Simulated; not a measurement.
# CH4 (triplet): correlated methods under varied settings at distance H1–H2 along a hydrogen transfer = 0.894 Å

Aim: run CH4 (triplet) at one geometry under a spread of methods and options, and see what each costs and gives.

Method: the settings change from run to run; program: unnamed code, Gaussian basis.

7 further runs of the same task are left out: 5 that didn't finish, 2 set aside as unsound or not needed.

## Step 1: The system

The geometry derives from fragments relaxed apart (PBE0/def2-TZVP) and kept rigid, so it is no stationary point. A hydrogen atom is moved between rigid fragments.

5 atoms, charge 0, spin multiplicity 3.

Atoms are counted from 1 here; the program's logs count them from 0.

Bond lengths: C3–H4 1.079 Å, C3–H5 1.079 Å. Angles: H4–C3–H5 134.8°.

## Step 2: NEVPT4(SD)(8,7)/6-31G*

in.yaml reads:

```yaml
crystal:
  periodic: [false, false, false]
  atoms:
    - {symbol: H, position_ang: [-2.169947, 0.000000, 0.000000]}
    - {symbol: H, position_ang: [-1.275947, 0.000000, 0.000000]}
    - {symbol: C, position_ang: [0.188053, 0.000000, 0.000000]}
    - {symbol: H, position_ang: [0.602521, 0.000000, 0.996161]}
    - {symbol: H, position_ang: [0.602521, 0.000000, -0.996161]}
basis:
  gaussian: {orbitals: "6-31G*"}
magnetization: {spin_polarized: false, initial_magnetization: 2}
hamiltonian: {pseudopotentials: {relativity: none}}
correlation: {method: fic_nevpt4_sd, electrons: all, active_space: {window: {electrons: 8, orbitals: 7}}}
scf: {lower_state_search: off}
```

Started as:

```console
$ dft run in.yaml --threads 1 --pin off --events-out ev --progress --plain --max-ram 2393MiB
```

Log:

```text
Functional definition: HF
  name "HF"
  cite "Fock, Z. Phys. 61, 126 (1930) doi:10.1007/BF01340294"
  parent pbe
  exchange = exact_x
  correlation = 0
these checks for a lower state are left out or cut short: stability, starts, cluster_reference, orbital_swaps, neighbouring_geometries, increment
272 factors; integrals over basis functions are off by at most 1.0e-3 eV
mean field evaluation 1: about -1087.9772 eV, gradient 1.0e1 eV
mean field evaluation 2: about -1087.9772 eV, gradient 1.0e1 eV
mean field evaluation 4: about -1088.5723 eV, gradient 1.3e0 eV
mean field evaluation 8: about -1088.5976 eV, gradient 4.8e-3 eV
mean field -1088.59763980 eV, -40.0052253847 hartree, gradient 2.2e-6 eV, S^2 2.000000; 0 other end points of the search recorded, 0 dependent functions left out
reference -1088.59763980 eV, -40.0052253847 hartree; 6, 4 occupied and 17, 19 virtual orbitals, 272 factors
state -1089.69489574 eV, -40.0455487968 hartree
state -1089.69489574 eV, -40.0455487968 hartree; corrected -1092.63910454 eV, -40.1537464746 hartree
Total energy: -1092.63910454 eV, -40.1537464746 hartree
Checks for a lower state left out: stability, starts, cluster_reference, orbital_swaps, neighbouring_geometries, increment
```

It took 0.51 s on 1 thread of AMD EPYC 9R45, shared host.

From the report: 304 determinants; active occupations 2.00, 1.98, 1.98, 1.00, 1.00, 0.02, 0.02.

## Step 3: NEVPT4(SD)(2,7)/6-31G

in.yaml, as its differences from that of step 2:

```diff
@@ -9,6 +9,5 @@
 basis:
-  gaussian: {orbitals: "6-31G*"}
+  gaussian: {orbitals: 6-31G}
 magnetization: {spin_polarized: false, initial_magnetization: 2}
-hamiltonian: {pseudopotentials: {relativity: none}}
-correlation: {method: fic_nevpt4_sd, electrons: all, active_space: {window: {electrons: 8, orbitals: 7}}}
+correlation: {method: fic_nevpt4_sd, electrons: outside_noble_gas, active_space: {window: {electrons: 2, orbitals: 7}}}
 scf: {lower_state_search: off}
```

Same command.

Log:

```text
Functional definition: HF
  name "HF"
  cite "Fock, Z. Phys. 61, 126 (1930) doi:10.1007/BF01340294"
  parent pbe
  exchange = exact_x
  correlation = 0
these checks for a lower state are left out or cut short: stability, starts, cluster_reference, orbital_swaps, neighbouring_geometries, increment
255 factors; integrals over basis functions are off by at most 7.4e-4 eV
mean field evaluation 1: about -1087.7746 eV, gradient 9.8e0 eV
mean field evaluation 2: about -1087.7729 eV, gradient 9.8e0 eV
mean field evaluation 4: about -1088.3279 eV, gradient 1.1e0 eV
mean field evaluation 8: about -1088.3509 eV, gradient 2.8e-2 eV
mean field -1088.35094724 eV, -39.9961596002 hartree, gradient 2.2e-6 eV, S^2 2.000000; 0 other end points of the search recorded, 0 dependent functions left out
reference -1088.35094724 eV, -39.9961596002 hartree; 6, 4 occupied and 11, 13 virtual orbitals, 255 factors
state -1088.44712448 eV, -39.9996940486 hartree
state -1088.44712448 eV, -39.9996940486 hartree; corrected -1091.31424191 eV, -40.1050586708 hartree
WARN: 3 active orbitals are nearly empty or full. The corrections depend on them more than the energy does, and are more stable in an active space without them
Total energy: -1091.31424191 eV, -40.1050586708 hartree
Checks for a lower state left out: stability, starts, cluster_reference, orbital_swaps, neighbouring_geometries, increment
```

It took 0.45 s on 1 thread of AMD EPYC 9R45, shared host.

From the report: 16 determinants; active occupations 1.00, 1.00, 0.00, 0.00, 0.00, 0.00, 0.00. The report marks this result as in doubt.

## Step 4: CCSDT on UHF/6-31++G**

in.yaml reads:

```yaml
crystal:
  periodic: [false, false, false]
  atoms:
    - {symbol: H, position_ang: [-2.169947, 0.000000, 0.000000]}
    - {symbol: H, position_ang: [-1.275947, 0.000000, 0.000000]}
    - {symbol: C, position_ang: [0.188053, 0.000000, 0.000000]}
    - {symbol: H, position_ang: [0.602521, 0.000000, 0.996161]}
    - {symbol: H, position_ang: [0.602521, 0.000000, -0.996161]}
basis:
  gaussian: {orbitals: "6-31++G**"}
magnetization: {spin_polarized: true, initial_magnetization: 2}
correlation: {method: ccsdt, electrons: outside_noble_gas}
```

Launched as before.

Log:

```text
Functional definition: HF
  name "HF"
  cite "Fock, Z. Phys. 61, 126 (1930) doi:10.1007/BF01340294"
  parent pbe
  exchange = exact_x
  correlation = 0
717 factors; integrals over basis functions are off by at most 2.5e-7 eV
mean field evaluation 1: about -1088.0886 eV, gradient 1.2e1 eV
mean field evaluation 2: about -1088.0893 eV, gradient 1.2e1 eV
mean field evaluation 4: about -1089.2091 eV, gradient 1.9e0 eV
mean field evaluation 8: about -1089.2610 eV, gradient 4.2e-4 eV
mean field evaluation 16: about -1089.2600 eV, gradient 1.5e-1 eV
mean field -1089.26102430 eV, -40.0296043153 hartree, gradient 2.1e-6 eV, S^2 2.049384; 0 other end points of the search recorded, 0 dependent functions left out
1 core orbitals not correlated: weight in the atoms' cores, before any rotation towards them, 1.000 or more for the frozen orbitals, at most 0.000 for the correlated occupied ones
reference -1089.26102430 eV, -40.0296043153 hartree; 5, 3 occupied and 37, 39 virtual orbitals, 717 factors
second order -3.54191087 eV of doubles, -0.00000000 eV of singles
cycle   1  -4.03449694 eV  change   -4.9e-1 eV  update   5.5e-2
cycle   2  -4.32423314 eV  change   -2.9e-1 eV  update   2.6e-2
cycle   3  -4.37080696 eV  change   -4.7e-2 eV  update   1.1e-2
cycle   4  -4.36778752 eV  change    3.0e-3 eV  update   4.6e-3
cycle   5  -4.36961524 eV  change   -1.8e-3 eV  update   1.6e-3
cycle   6  -4.36992823 eV  change   -3.1e-4 eV  update   7.8e-4
cycle   7  -4.37004006 eV  change   -1.1e-4 eV  update   3.2e-4
cycle   8  -4.37013409 eV  change   -9.4e-5 eV  update   1.2e-4
cycle   9  -4.37007736 eV  change    5.7e-5 eV  update   4.4e-5
cycle  10  -4.37005430 eV  change    2.3e-5 eV  update   1.7e-5
cycle  11  -4.37006205 eV  change   -7.8e-6 eV  update   7.2e-6
cycle  12  -4.37006261 eV  change   -5.6e-7 eV  update   3.2e-6
cycle  13  -4.37006452 eV  change   -1.9e-6 eV  update   1.3e-6
cycle  14  -4.37006440 eV  change    1.2e-7 eV  update   5.5e-7
Total energy: -1093.63108870 eV, -40.1902012199 hartree
```

It took 2.4 s on 1 thread of AMD EPYC 9R45, shared host.

From the report: ⟨S²⟩ of the determinant 2.049 (pure triplet: 2.00); correlation -4.3701 eV; T1 0.017; largest double amplitude 0.04.

## Step 5: CCSD(T) on UHF/def2-SVP

in.yaml, as its differences from that of step 4:

```diff
@@ -9,4 +9,4 @@
 basis:
-  gaussian: {orbitals: "6-31++G**"}
+  gaussian: {orbitals: def2-SVP, fitting: {mean_field: def2-universal-jkfit}}
 magnetization: {spin_polarized: true, initial_magnetization: 2}
-correlation: {method: ccsdt, electrons: outside_noble_gas}
+correlation: {method: ccsd_t, electrons: all, diis_vectors: 2}
```

Launched as before.

Log:

```text
Functional definition: HF
  name "HF"
  cite "Fock, Z. Phys. 61, 126 (1930) doi:10.1007/BF01340294"
  parent pbe
  exchange = exact_x
  correlation = 0
147 factors; integrals over basis functions are off by at most 3.2e-1 eV
mean field evaluation 1: about -1087.3669 eV, gradient 9.8e0 eV
mean field evaluation 2: about -1088.1588 eV, gradient 3.6e0 eV
mean field evaluation 4: about -1088.3293 eV, gradient 6.0e-1 eV
mean field evaluation 8: about -1087.3668 eV, gradient 9.8e0 eV
mean field -1088.33549308 eV, -39.9955916705 hartree, gradient 1.4e-6 eV, S^2 2.050783; 0 other end points of the search recorded, 0 dependent functions left out
reference -1088.33549308 eV, -39.9955916705 hartree; 6, 4 occupied and 28, 30 virtual orbitals, 147 factors
second order -3.55630899 eV of doubles, -0.00000000 eV of singles
cycle   1  -4.08625057 eV  change   -5.3e-1 eV  update   5.1e-2
cycle   2  -4.30062275 eV  change   -2.1e-1 eV  update   2.3e-2
cycle   3  -4.32747774 eV  change   -2.7e-2 eV  update   8.3e-3
cycle   4  -4.32755197 eV  change   -7.4e-5 eV  update   2.4e-3
cycle   5  -4.32783420 eV  change   -2.8e-4 eV  update   9.5e-4
cycle   6  -4.32832508 eV  change   -4.9e-4 eV  update   4.6e-4
cycle   7  -4.32833884 eV  change   -1.4e-5 eV  update   1.9e-4
cycle   8  -4.32839390 eV  change   -5.5e-5 eV  update   6.3e-5
cycle   9  -4.32840384 eV  change   -9.9e-6 eV  update   2.6e-5
cycle  10  -4.32840667 eV  change   -2.8e-6 eV  update   1.0e-5
perturbative correction -0.07939988 eV, -0.0029178918 hartree
Total energy: -1092.74329963 eV, -40.1575755735 hartree
```

Run time: 0.3 s. Hardware: 1 thread of AMD EPYC 9R45, shared host.

From the report: ⟨S²⟩ of the determinant 2.051 (pure triplet: 2.00); correlation -4.4078 eV; T1 0.014; largest double amplitude 0.06.

## Step 6: CCSDT(Q)/B on UHF/def2-mTZVP

in.yaml, as its differences from that of step 5:

```diff
@@ -9,4 +9,5 @@
 basis:
-  gaussian: {orbitals: def2-SVP, fitting: {mean_field: def2-universal-jkfit}}
+  gaussian: {orbitals: def2-mTZVP}
 magnetization: {spin_polarized: true, initial_magnetization: 2}
-correlation: {method: ccsd_t, electrons: all, diis_vectors: 2}
+correlation: {method: ccsdt_q_b, electrons: outside_noble_gas}
+scf: {omitted_lower_state_checks: [cluster_reference]}
```

Same command.

Log:

```text
Functional definition: HF
  name "HF"
  cite "Fock, Z. Phys. 61, 126 (1930) doi:10.1007/BF01340294"
  parent pbe
  exchange = exact_x
  correlation = 0
these checks for a lower state are left out or cut short: cluster_reference
530 factors; integrals over basis functions are off by at most 2.2e-7 eV
mean field evaluation 1: about -1088.2133 eV, gradient 1.1e1 eV
mean field evaluation 2: about -1088.2141 eV, gradient 1.1e1 eV
mean field evaluation 4: about -1089.2790 eV, gradient 1.8e0 eV
mean field evaluation 8: about -1089.3290 eV, gradient 4.4e-4 eV
mean field -1089.32898669 eV, -40.0321018873 hartree, gradient 2.2e-6 eV, S^2 2.054603; 0 other end points of the search recorded, 0 dependent functions left out
1 core orbitals not correlated: weight in the atoms' cores, before any rotation towards them, 1.000 or more for the frozen orbitals, at most 0.000 for the correlated occupied ones
reference -1089.32898669 eV, -40.0321018873 hartree; 5, 3 occupied and 25, 27 virtual orbitals, 530 factors
second order -3.05216714 eV of doubles, -0.00000000 eV of singles
cycle   1  -3.51063632 eV  change   -4.6e-1 eV  update   5.8e-2
cycle   2  -3.80286016 eV  change   -2.9e-1 eV  update   2.8e-2
cycle   3  -3.86730060 eV  change   -6.4e-2 eV  update   1.2e-2
cycle   4  -3.86821438 eV  change   -9.1e-4 eV  update   5.0e-3
cycle   5  -3.87036297 eV  change   -2.1e-3 eV  update   1.7e-3
cycle   6  -3.87071044 eV  change   -3.5e-4 eV  update   8.2e-4
cycle   7  -3.87096001 eV  change   -2.5e-4 eV  update   3.3e-4
cycle   8  -3.87095006 eV  change    1.0e-5 eV  update   1.1e-4
cycle   9  -3.87087449 eV  change    7.6e-5 eV  update   4.5e-5
cycle  10  -3.87087561 eV  change   -1.1e-6 eV  update   1.5e-5
cycle  11  -3.87088565 eV  change   -1.0e-5 eV  update   6.5e-6
cycle  12  -3.87088199 eV  change    3.7e-6 eV  update   2.6e-6
cycle  13  -3.87088168 eV  change    3.1e-7 eV  update   1.2e-6
cycle  14  -3.87088041 eV  change    1.3e-6 eV  update   4.9e-7
cycle  15  -3.87088011 eV  change    3.0e-7 eV  update   1.8e-7
perturbative correction -0.00141509 eV, -0.0000520037 hartree
Total energy: -1093.20128189 eV, -40.1744061112 hartree
Checks for a lower state left out: cluster_reference
```

Wall time 3.6 s (1 thread of AMD EPYC 9R45, shared host).

From the report: ⟨S²⟩ of the determinant 2.055 (pure triplet: 2.00); correlation -3.8723 eV; T1 0.017; largest double amplitude 0.06.

## Step 7: CCSD(T)/6-31G

in.yaml, as its differences from that of step 6:

```diff
@@ -9,5 +9,7 @@
 basis:
-  gaussian: {orbitals: def2-mTZVP}
+  gaussian: {orbitals: 6-31G}
 magnetization: {spin_polarized: true, initial_magnetization: 2}
-correlation: {method: ccsdt_q_b, electrons: outside_noble_gas}
+hamiltonian: {xc: {name: PBE}}
+correlation: {method: ccsd_t, electrons: outside_noble_gas}
 scf: {omitted_lower_state_checks: [cluster_reference]}
+output: {forces: true}
```

Same command.

Log:

```text
Functional definition: PBE
  name "PBE"
  cite "Perdew, Burke & Ernzerhof, Phys. Rev. Lett. 77, 3865 (1996) doi:10.1103/PhysRevLett.77.3865"
  parent pbe
  parameter kappa = 0.804
  parameter beta = 0.06672455060314922
  exchange = pbe_x(kappa = kappa, mu = beta*pi^2/3)
  correlation = pbe_c(beta = beta)
these checks for a lower state are left out or cut short: cluster_reference
255 factors; integrals over basis functions are off by at most 7.4e-4 eV
mean field evaluation 1: about -1093.0671 eV, gradient 1.8e1 eV
mean field evaluation 2: about -1093.0558 eV, gradient 1.8e1 eV
mean field evaluation 4: about -1094.9924 eV, gradient 1.5e0 eV
mean field evaluation 8: about -1095.0127 eV, gradient 7.1e-3 eV
mean field -1095.01271420 eV, -40.2409750205 hartree, gradient 1.6e-6 eV, S^2 2.009820; 0 other end points of the search recorded, 0 dependent functions left out
1 core orbitals not correlated: weight in the atoms' cores, before any rotation towards them, 1.000 or more for the frozen orbitals, at most 0.000 for the correlated occupied ones
reference -1088.44557255 eV, -39.9996370165 hartree; 5, 3 occupied and 11, 13 virtual orbitals, 255 factors
second order -2.21792951 eV of doubles, -0.14806886 eV of singles
cycle   1  -2.73320513 eV  change   -3.7e-1 eV  update   4.5e-2
cycle   2  -2.90337937 eV  change   -1.7e-1 eV  update   1.9e-2
cycle   3  -2.92507447 eV  change   -2.2e-2 eV  update   6.7e-3
cycle   4  -2.92764351 eV  change   -2.6e-3 eV  update   2.4e-3
cycle   5  -2.92816876 eV  change   -5.3e-4 eV  update   6.3e-4
cycle   6  -2.92830734 eV  change   -1.4e-4 eV  update   1.8e-4
cycle   7  -2.92832601 eV  change   -1.9e-5 eV  update   6.0e-5
cycle   8  -2.92833031 eV  change   -4.3e-6 eV  update   1.8e-5
cycle   9  -2.92832995 eV  change    3.5e-7 eV  update   5.0e-6
perturbative correction -0.03667563 eV, -0.0013478045 hartree
the calculation of the forces begins
mean field evaluation 16: about -1088.4481 eV, gradient 6.8e0 eV
Total energy: -1091.41057814 eV, -40.1085989618 hartree
Atom 0 at    -2.169947     0.000000     0.000000 Å, force     0.555067     0.000000     0.000000 eV/Å
Atom 1 at    -1.275947     0.000000     0.000000 Å, force    -0.749425     0.000000     0.000000 eV/Å
Atom 2 at     0.188053     0.000000     0.000000 Å, force    -0.707884    -0.000000    -0.000000 eV/Å
Atom 3 at     0.602521     0.000000     0.996161 Å, force     0.451121    -0.000000     0.206609 eV/Å
Atom 4 at     0.602521     0.000000    -0.996161 Å, force     0.451121     0.000000    -0.206609 eV/Å
Dipole moment:     0.144313    -0.000000     0.000000 e Å
Checks for a lower state left out: cluster_reference
```

Run time: 0.45 s. Hardware: 1 thread of AMD EPYC 9R45, shared host.

From the report: ⟨S²⟩ of the determinant 2.010 (pure triplet: 2.00); correlation -2.9650 eV; T1 0.018; largest double amplitude 0.08. The orbitals are Kohn-Sham ones, so correlation energy and T1 don't compare with those on Hartree-Fock orbitals.

## Step 8: CCSDT(Q)/B on UHF/6-31G

in.yaml, as its differences from that of step 7:

```diff
@@ -11,5 +11,2 @@
 magnetization: {spin_polarized: true, initial_magnetization: 2}
-hamiltonian: {xc: {name: PBE}}
-correlation: {method: ccsd_t, electrons: outside_noble_gas}
-scf: {omitted_lower_state_checks: [cluster_reference]}
-output: {forces: true}
+correlation: {method: ccsdt_q_b, electrons: valence}
```

Launched as before.

Log:

```text
Functional definition: HF
  name "HF"
  cite "Fock, Z. Phys. 61, 126 (1930) doi:10.1007/BF01340294"
  parent pbe
  exchange = exact_x
  correlation = 0
384 factors; integrals over basis functions are off by at most 1.1e-7 eV
mean field evaluation 1: about -1087.8637 eV, gradient 8.9e0 eV
mean field evaluation 2: about -1087.8622 eV, gradient 8.9e0 eV
mean field evaluation 4: about -1088.6820 eV, gradient 1.4e0 eV
mean field evaluation 8: about -1088.7155 eV, gradient 4.6e-3 eV
mean field evaluation 16: about -1088.7180 eV, gradient 4.3e-2 eV
mean field -1088.71546310 eV, -40.0095553111 hartree, gradient 4.5e-6 eV, S^2 2.053996; 1 other end points of the search recorded, 0 dependent functions left out
1 core orbitals not correlated: weight in the atoms' cores, before any rotation towards them, 1.000 or more for the frozen orbitals, at most 0.000 for the correlated occupied ones
reference -1088.71546310 eV, -40.0095553111 hartree; 5, 3 occupied and 11, 13 virtual orbitals, 384 factors
second order -2.03780949 eV of doubles, -0.00000000 eV of singles
cycle   1  -2.43935777 eV  change   -4.0e-1 eV  update   5.1e-2
cycle   2  -2.68755228 eV  change   -2.5e-1 eV  update   2.5e-2
cycle   3  -2.71960029 eV  change   -3.2e-2 eV  update   9.2e-3
cycle   4  -2.72334978 eV  change   -3.7e-3 eV  update   3.3e-3
cycle   5  -2.72409203 eV  change   -7.4e-4 eV  update   1.3e-3
cycle   6  -2.72442772 eV  change   -3.4e-4 eV  update   5.6e-4
cycle   7  -2.72450629 eV  change   -7.9e-5 eV  update   1.9e-4
cycle   8  -2.72448903 eV  change    1.7e-5 eV  update   6.5e-5
cycle   9  -2.72447202 eV  change    1.7e-5 eV  update   2.2e-5
cycle  10  -2.72447327 eV  change   -1.3e-6 eV  update   9.2e-6
cycle  11  -2.72447450 eV  change   -1.2e-6 eV  update   4.1e-6
cycle  12  -2.72447335 eV  change    1.2e-6 eV  update   1.6e-6
cycle  13  -2.72447205 eV  change    1.3e-6 eV  update   6.0e-7
cycle  14  -2.72447148 eV  change    5.7e-7 eV  update   1.9e-7
perturbative correction -0.00230595 eV, -0.0000847421 hartree
Total energy: -1091.44224053 eV, -40.1097625333 hartree
```

Wall time 1.6 s (1 thread of AMD EPYC 9R45, shared host).

From the report: ⟨S²⟩ of the determinant 2.054 (pure triplet: 2.00); correlation -2.7268 eV; T1 0.014; largest double amplitude 0.08.

## Step 9: All runs side by side

Where basis and cores are those of an earlier FCI/6-31G run (-1091.4419 eV), and the state is the same kind, the miss against it is given. † marks a result that the program doubts.

```tsv
level	correlated	functions	energy (eV)	from FCI (meV)	time
NEVPT4(SD)(8,7)/6-31G*	all	23	-1092.6391		0.51 s
NEVPT4(SD)(2,7)/6-31G †	outside noble gas	17	-1091.3142	127.7	0.45 s
CCSDT on UHF/6-31++G**	outside noble gas	43	-1093.6311		2.4 s
CCSD(T) on UHF/def2-SVP	all	34	-1092.7433		0.3 s
CCSDT(Q)/B on UHF/def2-mTZVP	outside noble gas	31	-1093.2013		3.6 s
CCSD(T)/6-31G (on PBE orbitals)	outside noble gas	17	-1091.4106	31.4	0.45 s
CCSDT(Q)/B on UHF/6-31G	valence	17	-1091.4422	-0.3	1.6 s
```

## Step 10: Outcome

| quantity | value |
| --- | --- |
| runs | 7 |
| quickest | CCSD(T) on UHF/def2-SVP, 0.3 s |
| slowest | CCSDT(Q)/B on UHF/def2-mTZVP, 3.6 s |

Total energies in different bases, with other cores or another treatment of relativity can't be set against each other. CCSDT(Q)/B on UHF/def2-mTZVP took 12 times as long as CCSD(T) on UHF/def2-SVP; the jobs differ in more than the method. Among the correlated runs with a miss given, it spans -0 to +128 meV. Cores frozen from Kohn-Sham orbitals shift the total energy.
